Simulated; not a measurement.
Nb (bcc (W type), space group No. 229) is relaxed with DFT-LDA with PAW potentials. What lattice parameters of the conventional cell result?

a = 3.248 Å.

Measured, for comparison: a (Å) 3.294 [static lattice; 0 K; as given in Daniel Mejia-Rodriguez, S. B. Trickey, Physical review. B. (2018), arXiv:1807.09216] against 3.248. The calculation is for a static lattice.

Space group Im-3m (bcc (W type)). The cell was relaxed with LDA under the symmetry of its start. The run is not spin-polarised.

Potentials: the later of the program's two PAW sets.
